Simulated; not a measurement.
Relaxed-ion elastic tensor of InAs (zinc blende, F-43m) in GPa (Voigt order), PBE in a plane-wave PAW code; density 5.32 g/cm³, 29.60 Å³ per atom.

```
70.7  37.3  37.3   0.0   0.0   0.0
37.3  70.7  37.3   0.0   0.0   0.0
37.3  37.3  70.7   0.0   0.0   0.0
 0.0   0.0   0.0  33.4   0.0   0.0
 0.0   0.0   0.0   0.0  33.4   0.0
 0.0   0.0   0.0   0.0   0.0  33.4
```

**Question.** Is the crystal mechanically stable?

**Answer.** Yes: the smallest eigenvalue of C is 33.4 GPa.

**Question.** Work out the Voigt, Reuss and Hill averages.

**Answer.** K_V = 48.4, K_R = 48.4, K_H = 48.4; G_V = 26.7, G_R = 23.9, G_H = 25.3 GPa.

**Question.** Give Young's modulus, Poisson's ratio, Pugh's ratio and the universal anisotropy index.

**Answer.** E = 9KG/(3K + G) = 64.6 GPa; ν = 0.28; K/G = 1.91 (ductile by the Pugh limit of 1.75); A_U = 5G_V/G_R + K_V/K_R − 6 = 0.60.

**Question.** Estimate the sound speeds and the Debye temperature.

**Answer.** v_l = √((K + 4G/3)/ρ) = 3930 m/s, v_t = √(G/ρ) = 2180 m/s, mean 2430 m/s; Θ = (h/k)(3n/4πV)^(1/3) v_m = 234 K.

**Question.** Give the Zener ratio and Young's modulus along [100], [110] and [111].

**Answer.** A = 2C44/(C11 − C12) = 2.00; 1/E = S11 − 2(S11 − S12 − S44/2)Γ with Γ = 0, 1/4, 1/3 gives 44.9, 67.7, 81.5 GPa.

**Question.** Solve the Christoffel equation for the three sound speeds along [100], [110], [111].

**Answer.** Eigenvalues of C_ijkl n_j n_l equal ρv². In km/s, slowest first: [100] 2.51, 2.51, 3.64; [110] 1.77, 2.51, 4.05; [111] 2.05, 2.05, 4.18.

The cell was relaxed with PBE under the symmetry of its start; phonons on a q-mesh show no instability. The measured gap is 0.44 eV (E0, Γ; static lattice; as given in arXiv:2302.06325), which this level misses. As this level gives no gap, shear constants depend on the k-mesh and smearing (Fermi–Dirac, 0.1 eV here).

Potentials: the later of the program's two PAW sets.
